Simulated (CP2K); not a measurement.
# CH5N (methylamine) at PBE0/TZV2P-MOLOPT-PBE0-GTH (core potential)

We compute a single-point energy of CH5N (methylamine). 

Program for the calculation: CP2K 2026.2.

## (1) The system as given

CH5N has 7 atoms, charge 0, and is taken as a singlet. SMILES: `CN`. Geometry: relaxed at PBE0-D4/def2-TZVP.

Bond lengths: C1–N2 1.453 Å, C1–H3 1.100 Å, C1–H4 1.092 Å, C1–H5 1.092 Å, N2–H6 1.012 Å, N2–H7 1.012 Å. Angles: C1–N2–H6 110.6°, C1–N2–H7 110.6°, N2–C1–H3 115.4°, N2–C1–H4 109.4°, N2–C1–H5 109.4°, H6–N2–H7 106.7°, H3–C1–H4 107.7°, H3–C1–H5 107.7°, H4–C1–H5 106.9°.

## (2) The energy at PBE0/TZV2P-MOLOPT-PBE0-GTH (core potential)

The input, job.inp:

```
&FORCE_EVAL
 METHOD QUICKSTEP
 &DFT
  BASIS_SET_FILE_NAME BASIS_MOLOPT_UZH
  BASIS_SET_FILE_NAME BASIS_ADMM_UZH
  POTENTIAL_FILE_NAME POTENTIAL_UZH
  CHARGE 0
  MULTIPLICITY 1
  &QS
   METHOD GPW
   EPS_DEFAULT 1.0E-10
  &END QS
  &MGRID
   CUTOFF 400
   REL_CUTOFF 50
   NGRIDS 4
  &END MGRID
  &POISSON
   PERIODIC NONE
   POISSON_SOLVER WAVELET
  &END POISSON
  &SCF
   SCF_GUESS ATOMIC
   EPS_SCF 1.0E-06
   MAX_SCF 150
   ADDED_MOS 5
   &DIAGONALIZATION
    ALGORITHM STANDARD
   &END DIAGONALIZATION
   &MIXING
    METHOD DIRECT_P_MIXING
    ALPHA 0.4
   &END MIXING
  &END SCF
  &XC
   &XC_FUNCTIONAL
    &PBE
     SCALE_X 0.75
     SCALE_C 1.0
    &END PBE
   &END XC_FUNCTIONAL
   &HF
    FRACTION 0.25
    &SCREENING
     EPS_SCHWARZ 1.0E-09
     SCREEN_ON_INITIAL_P F
    &END SCREENING
    &INTERACTION_POTENTIAL
     POTENTIAL_TYPE COULOMB
    &END INTERACTION_POTENTIAL
    &MEMORY
     MAX_MEMORY 1050
    &END MEMORY
   &END HF
  &END XC
  &AUXILIARY_DENSITY_MATRIX_METHOD
   ADMM_TYPE ADMMS
   EXCH_CORRECTION_FUNC PBEX
  &END AUXILIARY_DENSITY_MATRIX_METHOD
  &PRINT
   &MOMENTS
    PERIODIC F
    REFERENCE COM
    MAX_MOMENT 1
   &END MOMENTS
   &MO ON
    ENERGIES T
    OCCUPATION_NUMBERS T
    NDIGITS 6
    &EACH
     QS_SCF 0
    &END EACH
    ADD_LAST NUMERIC
   &END MO
   &HIRSHFELD OFF
   &END HIRSHFELD
  &END PRINT
 &END DFT
 # structure
 &SUBSYS
  # box in angstrom
  &CELL
   ABC [angstrom] 12.6 12.6 12.6
   PERIODIC NONE
  &END CELL
  &COORD
   C     -0.473800    -0.138400    -0.281500
   N      0.801600     0.390900     0.170500
   H     -0.984400    -0.806400     0.427500
   H     -0.327200    -0.690700    -1.212500
   H     -1.150500     0.689300    -0.505500
   H      1.448000    -0.360600     0.373500
   H      0.686300     0.915800     1.027900
  &END COORD
  &TOPOLOGY
   &CENTER_COORDINATES
   &END CENTER_COORDINATES
  &END TOPOLOGY
  &KIND C
   BASIS_SET ORB TZV2P-MOLOPT-PBE0-GTH-q4
   BASIS_SET AUX_FIT admm-tzp-q4
   POTENTIAL GTH-PBE0-q4
  &END KIND
  &KIND N
   BASIS_SET ORB TZV2P-MOLOPT-PBE0-GTH-q5
   BASIS_SET AUX_FIT admm-tzp-q5
   POTENTIAL GTH-PBE0-q5
  &END KIND
  &KIND H
   BASIS_SET ORB TZV2P-MOLOPT-PBE0-GTH-q1
   BASIS_SET AUX_FIT admm-tzp-q1
   POTENTIAL GTH-PBE0-q1
  &END KIND
 &END SUBSYS
&END FORCE_EVAL

&GLOBAL
 PROJECT job
 RUN_TYPE ENERGY
 PRINT_LEVEL MEDIUM
&END GLOBAL
```

Launch:

```
$ OMP_NUM_THREADS=1 cp2k.psmp -i job.inp > job.out 2>&1
```

What values should one expect? Wanted: total energy; dipole moment; HOMO energy; LUMO energy; HOMO–LUMO gap.

Answer, from the run:

Level: PBE0/TZV2P-MOLOPT-PBE0-GTH (core potential).

| quantity | value |
| --- | --- |
| total energy | -18.60528 Eh |
| dipole moment | 1.33 D |
| HOMO energy | -6.76 eV |
| LUMO energy | 2.29 eV |
| HOMO–LUMO gap | 9.04 eV |

What this shows: Experiment gives 1.31 D for the dipole moment (NIST CCCBDB), so the computed value is 0.02 D (1.2 %) too high.

**Sources of the measured values.**

NIST CCCBDB quotes, for the gas: dipole moment 1.31 D.

Timing: the CP2K run behind this (7 atoms in its input) took 2.1 min of wall time on one thread of Intel Xeon Platinum 8259CL (Skylake/Cascade Lake). The host was shared with other jobs, which can slow a run.
